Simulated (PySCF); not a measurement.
# H₂O: NMR shieldings

Aim: compute the NMR shieldings of H₂O (`O`).

Computed with PySCF 2.14.0 and routines of our own; the level stands in each step. Atoms count from 0.

**Experimental background.**

The water molecule has been measured as vapour, isolated in solid neon, and enclosed singly in $\mathrm{C_{60}}$, where the cage alters its properties.

Infrared absorption of solid $\mathrm{H_2O@C_{60}}$ at 5 K puts the bending fundamental $\nu_2$ at $1569.2\ \mathrm{cm^{-1}}$ for ortho and $1571.0\ \mathrm{cm^{-1}}$ for para water, and the symmetric stretch $\nu_1$ at $3573.2$ and $3573.7\ \mathrm{cm^{-1}}$ respectively [2]. The antisymmetric stretch $\nu_3$, an average of two rovibrational lines, is $3659.6\ \mathrm{cm^{-1}}$ [2]. Combination bands lie at $5205.2$ ($\nu_2+\nu_3$), $6716.6$ ($2\nu_2+\nu_3$, 10 K) and $7065.8\ \mathrm{cm^{-1}}$ ($\nu_1+\nu_3$) [2]. The overtones $2\nu_2$, $3105.5\ \mathrm{cm^{-1}}$ at 10 K, and $2\nu_1$, $7027.0\ \mathrm{cm^{-1}}$, are estimates from para lines less their rotational energy [2]. Relative to free water, the cage lowers the bend and its overtone by 1.6% and the other frequencies by about 2.4% [2]. In solid neon at 6.5 K, a water band in the bending region appears at $1595.9\ \mathrm{cm^{-1}}$ [3]. Anharmonicity places the fundamentals of free water below its harmonic wavenumbers, by roughly $180\ \mathrm{cm^{-1}}$ for the stretches and $50\ \mathrm{cm^{-1}}$ for the bend, and the cage shift is additional.

The caged molecule also absorbs at $110\ \mathrm{cm^{-1}}$ through quantised motion of its centre of mass [2]. Fitted ground-state rotational constants, which absorb translation–rotation coupling, are $A=24.15\pm0.17$, $B=15.3\pm0.8$ and $C=8.48\pm0.07\ \mathrm{cm^{-1}}$ [2]. The dipole moment is $0.50\pm0.05$ D from infrared intensities, against $0.51\pm0.05$ D from earlier dielectric measurements [2]. Both are about a quarter of the free-molecule value, a reduction ascribed to the opposing dipole induced in the cage [2].

For $\mathrm{H_2{}^{17}O}$ vapour at 0.1–0.3 Pa, Lamb-dip spectroscopy gives $216698971.73\pm0.02$ MHz for the $1_{11}\leftarrow0_{00}$ line of the $(200)\leftarrow(000)$ overtone, with hyperfine structure removed [4]. This is a single rovibrational line, not the band origin. The $^{17}\mathrm{O}$ quadrupole coupling constants in the excited (200) state are $\chi_{aa}=-8.86\pm0.09$ and $\chi_{bb}=-1.86\pm0.14$ MHz, with $3\sigma$ uncertainties [4].

Electron impact gives an appearance energy of $12.6\pm0.5$ eV for $\mathrm{H_2O^+}$, measured on residual water from a copper carboxylate sample [5]. Emission from excited $\mathrm{H_2O^+}$ in high bending levels begins at $15.8\pm0.3$ eV, compared with an earlier $15.0\pm0.5$ eV [1]; these are not lowest ionisation energies.

Dissociation to $\mathrm{OH}(A\,^2\Sigma^+)$ has an emission threshold of $9.4\pm0.3$ eV, just above the thermochemical minimum, while an earlier measurement gave $9.0\pm0.3$ eV [1]. The two agree within their uncertainties. Balmer-$\alpha$ emission from the hydrogen fragment starts at $17.74\pm0.3$ eV, and emission from $\mathrm{OH^+}(A\,^3\Pi)$ at about $23.0\pm0.3$ eV [1]. The latter exceeds its thermochemical minimum by more than 1 eV, so it is better read as an onset of detectable emission than as a reaction energy.

Sources

[1] "Diagnostics of collisions between electrons and water molecules in near-ultraviolet and visible wavelengths" (2019, arXiv:1909.08878)
[2] "Infrared spectroscopy of endohedral water in C$_{60}$" (2021, arXiv:2102.06389)
[3] "Separate silicate and carbonaceous solids formed from mixed atomic and molecular species diffusing in neon ice" (2020, arXiv:2002.10728)
[4] "Hyperfine-Resolved Near-Infrared Spectra of H217O" (2021, doi:10.1021/acs.jpca.1c05681)
[5] "Electron interaction with copper(II) carboxylate compounds" (2018, doi:10.3762/bjnano.9.38)

This is context; the session makes no direct comparison.

### Step 1. The starting structure

3 atoms, charge 0, multiplicity 1; geometry from: GFN2-xTB.

### Step 2. NMR shieldings: KT2/pcJ-1, spin–orbit

Job settings and geometry (Å):

```
{"job": {"xc": "KT2", "basis": {"default": "pcJ-1"}, "rel": "so", "kind": "hnmr"}, "charge": 0, "multiplicity": 1}
O      0.004291     0.378521    -0.002555
H     -0.768585    -0.189524    -0.011120
H      0.775774    -0.191535     0.001121
```

Method: KT2/pcJ-1 GIAO NMR shielding, X2C with spin-orbit coupling, screened-nuclear two-electron part, Gaussian nuclei, gas phase.

Command:

```bash
OMP_NUM_THREADS=1 python heavy_run.py task.json out
```

This one command runs all jobs of the session in turn.

Output:

```text
spin-free SCF
coarse grid: 2328 points
cycle   1  E = -77.3751369496  dE =  6.303e-02  |g| = 8.234e-01  |ddm| = 9.892e-01
cycle   2  E = -77.1577943743  dE =  2.173e-01  |g| = 1.341e+00  |ddm| = 1.099e+00
cycle   3  E = -77.4912728388  dE = -3.335e-01  |g| = 3.768e-02  |ddm| = 7.570e-01
cycle   4  E = -77.4915594795  dE = -2.866e-04  |g| = 7.707e-03  |ddm| = 2.428e-02
cycle   5  E = -77.4915668133  dE = -7.334e-06  |g| = 1.257e-03  |ddm| = 2.989e-03
final grid: 21952 points
cycle   6  E = -77.5300451737  dE = -2.746e-04  |g| = 1.102e-02  |ddm| = 1.493e-02
cycle   7  E = -77.5300275087  dE =  1.767e-05  |g| = 1.340e-02  |ddm| = 9.455e-03
cycle   8  E = -77.5300549249  dE = -2.742e-05  |g| = 2.579e-03  |ddm| = 7.217e-03
cycle   9  E = -77.5300560814  dE = -1.157e-06  |g| = 5.505e-05  |ddm| = 1.254e-03
cycle  10  E = -77.5300560820  dE = -5.910e-10  |g| = 1.000e-05  |ddm| = 3.460e-05
converged SCF energy = -77.5300560820
two-component SCF
cycle   1  E = -77.5300551186  dE = -7.753e+01  |FDS-SDF| = 8.316e-03
cycle   2  E = -77.5300585175  dE = -3.399e-06  |FDS-SDF| = 7.439e-06
cycle   3  E = -77.5300585175  dE =  5.215e-12  |FDS-SDF| = 8.961e-06
converged, E = -77.5300585175

Field gradients (au) and densities at the nuclei (bohr^-3)
atom        Vxx        Vyy        Vzz        centre      nuclear mean
  0 O      0.1924     1.8704    -2.0628        320.485        320.474
  1 H     -0.1978    -0.2670     0.4647          0.491          0.491
  2 H     -0.1977    -0.2669     0.4646          0.491          0.491

Core orbital energies (eV)
atom   shell        mean    spread

Shielding tensors (ppm)
atom      isotropic    diamagn.    paramagn.     s11        s22        s33       span
  0 O       340.27      389.08      -48.81     317.64     347.26     355.93      38.29
  1 H        31.41       30.21        1.21      24.28      25.94      44.02      19.74
  2 H        31.41       30.20        1.21      24.27      25.94      44.01      19.74
```

Wall time 0.9 s (1 thread of Arm Neoverse V2, shared host); peak memory 0.29 GiB.

Key values:

| quantity | value |
| --- | --- |
| energy from spin-orbit coupling | 0.0000 Eh |

### Step 3. NMR shieldings: B3LYP/pcJ-1, spin–orbit

Job settings and geometry (Å):

```
{"job": {"xc": "B3LYP", "basis": {"default": "pcJ-1"}, "rel": "so", "kind": "hnmr"}, "charge": 0, "multiplicity": 1}
O      0.004291     0.378521    -0.002555
H     -0.768585    -0.189524    -0.011120
H      0.775774    -0.191535     0.001121
```

Method: B3LYP/pcJ-1 GIAO NMR shielding, X2C with spin-orbit coupling, screened-nuclear two-electron part, Gaussian nuclei, gas phase.

Output:

```text
spin-free SCF
coarse grid: 2328 points
cycle   1  E = -76.3767910113  dE =  1.551e-02  |g| = 7.220e-01  |ddm| = 9.767e-01
cycle   2  E = -76.2851404820  dE =  9.165e-02  |g| = 1.035e+00  |ddm| = 8.197e-01
cycle   3  E = -76.4649677008  dE = -1.798e-01  |g| = 2.665e-02  |ddm| = 4.990e-01
cycle   4  E = -76.4650789690  dE = -1.113e-04  |g| = 4.352e-03  |ddm| = 1.221e-02
cycle   5  E = -76.4650813933  dE = -2.424e-06  |g| = 4.021e-04  |ddm| = 1.676e-03
final grid: 21952 points
cycle   6  E = -76.4810159660  dE = -4.473e-05  |g| = 1.633e-03  |ddm| = 4.724e-03
cycle   7  E = -76.4810159269  dE =  3.914e-08  |g| = 1.222e-03  |ddm| = 9.936e-04
cycle   8  E = -76.4810161125  dE = -1.857e-07  |g| = 5.998e-04  |ddm| = 7.773e-04
cycle   9  E = -76.4810161662  dE = -5.363e-08  |g| = 5.764e-06  |ddm| = 2.512e-04
cycle  10  E = -76.4810161662  dE = -6.551e-12  |g| = 1.174e-06  |ddm| = 4.276e-06
converged SCF energy = -76.4810161662
two-component SCF
cycle   1  E = -76.4810151949  dE = -7.648e+01  |FDS-SDF| = 8.347e-03
cycle   2  E = -76.4810185964  dE = -3.402e-06  |FDS-SDF| = 4.211e-04
cycle   3  E = -76.4810186851  dE = -8.866e-08  |FDS-SDF| = 7.062e-05
cycle   4  E = -76.4810186894  dE = -4.257e-09  |FDS-SDF| = 6.027e-06
converged, E = -76.4810186894

Field gradients (au) and densities at the nuclei (bohr^-3)
atom        Vxx        Vyy        Vzz        centre      nuclear mean
  0 O      0.1348     1.8170    -1.9518        311.027        311.017
  1 H     -0.2030    -0.2717     0.4747          0.476          0.476
  2 H     -0.2030    -0.2716     0.4745          0.476          0.476

Core orbital energies (eV)
atom   shell        mean    spread

Shielding tensors (ppm)
atom      isotropic    diamagn.    paramagn.     s11        s22        s33       span
  0 O       340.87      385.75      -44.88     318.37     345.49     358.75      40.38
  1 H        31.15       30.15        1.00      23.92      25.41      44.11      20.19
  2 H        31.15       30.15        1.00      23.92      25.41      44.11      20.19
```

Wall time 1 s (1 thread of Arm Neoverse V2, shared host); peak memory 0.29 GiB.

Key values:

| quantity | value |
| --- | --- |
| energy from spin-orbit coupling | 0.0000 Eh |

### Step 4. NMR shieldings: BHandHLYP/pcJ-1, spin–orbit

Job settings and geometry (Å):

```
{"job": {"xc": "BHandHLYP", "basis": {"default": "pcJ-1"}, "rel": "so", "kind": "hnmr"}, "charge": 0, "multiplicity": 1}
O      0.004291     0.378521    -0.002555
H     -0.768585    -0.189524    -0.011120
H      0.775774    -0.191535     0.001121
```

Method: BHandHLYP/pcJ-1 GIAO NMR shielding, X2C with spin-orbit coupling, screened-nuclear two-electron part, Gaussian nuclei, gas phase.

Output:

```text
spin-free SCF
coarse grid: 2328 points
cycle   1  E = -76.3664249568  dE = -5.482e-02  |g| = 5.922e-01  |ddm| = 9.717e-01
cycle   2  E = -76.3676034419  dE = -1.178e-03  |g| = 6.124e-01  |ddm| = 5.430e-01
cycle   3  E = -76.4268644334  dE = -5.926e-02  |g| = 2.127e-02  |ddm| = 2.734e-01
cycle   4  E = -76.4269357477  dE = -7.131e-05  |g| = 3.683e-03  |ddm| = 8.490e-03
cycle   5  E = -76.4269384732  dE = -2.726e-06  |g| = 3.152e-04  |ddm| = 2.597e-03
final grid: 21952 points
cycle   6  E = -76.4372590147  dE = -1.873e-05  |g| = 1.241e-03  |ddm| = 2.983e-03
cycle   7  E = -76.4372590973  dE = -8.257e-08  |g| = 9.380e-04  |ddm| = 9.228e-04
cycle   8  E = -76.4372592275  dE = -1.303e-07  |g| = 2.031e-04  |ddm| = 4.714e-04
cycle   9  E = -76.4372592344  dE = -6.888e-09  |g| = 1.227e-05  |ddm| = 9.867e-05
converged SCF energy = -76.4372592344
two-component SCF
cycle   1  E = -76.4372582848  dE = -7.644e+01  |FDS-SDF| = 8.236e-03
cycle   2  E = -76.4372613970  dE = -3.112e-06  |FDS-SDF| = 8.393e-04
cycle   3  E = -76.4372616733  dE = -2.763e-07  |FDS-SDF| = 2.480e-04
cycle   4  E = -76.4372617197  dE = -4.643e-08  |FDS-SDF| = 3.820e-05
cycle   5  E = -76.4372617211  dE = -1.405e-09  |FDS-SDF| = 1.591e-05
converged, E = -76.4372617211

Field gradients (au) and densities at the nuclei (bohr^-3)
atom        Vxx        Vyy        Vzz        centre      nuclear mean
  0 O      0.1240     1.8215    -1.9455        310.679        310.669
  1 H     -0.2013    -0.2701     0.4714          0.468          0.468
  2 H     -0.2012    -0.2700     0.4712          0.468          0.468

Core orbital energies (eV)
atom   shell        mean    spread

Shielding tensors (ppm)
atom      isotropic    diamagn.    paramagn.     s11        s22        s33       span
  0 O       341.65      386.25      -44.61     320.12     343.01     361.81      41.68
  1 H        30.80       29.98        0.83      23.44      24.82      44.15      20.72
  2 H        30.80       29.97        0.83      23.43      24.82      44.15      20.72
```

Wall time 1 s (1 thread of Arm Neoverse V2, shared host); peak memory 0.29 GiB.

From this job:

| quantity | value |
| --- | --- |
| energy from spin-orbit coupling | 0.0000 Eh |

### Step 5. Shieldings side by side

| run | O0 | H1 | H2 | time |
| --- | --- | --- | --- | --- |
| step 2, KT2/pcJ-1, spin–orbit | 340.3 | 31.4 | 31.4 | 0.9 s |
| step 3, B3LYP/pcJ-1, spin–orbit | 340.9 | 31.1 | 31.1 | 1 s |
| step 4, BHandHLYP/pcJ-1, spin–orbit | 341.6 | 30.8 | 30.8 | 1 s |

### Step 6. What came out

```
                                                             quantity                           value
      energy from spin-orbit coupling (step 2, KT2/pcJ-1, spin–orbit)                       0.0000 Eh
                           shieldings (step 2, KT2/pcJ-1, spin–orbit)  O0 340.3, H1 31.4, H2 31.4 ppm
    energy from spin-orbit coupling (step 3, B3LYP/pcJ-1, spin–orbit)                       0.0000 Eh
                         shieldings (step 3, B3LYP/pcJ-1, spin–orbit)  O0 340.9, H1 31.1, H2 31.1 ppm
energy from spin-orbit coupling (step 4, BHandHLYP/pcJ-1, spin–orbit)                       0.0000 Eh
                     shieldings (step 4, BHandHLYP/pcJ-1, spin–orbit)  O0 341.6, H1 30.8, H2 30.8 ppm
```

In words: O0 moves most between the runs, by 1 ppm; the labels say what changes from run to run.
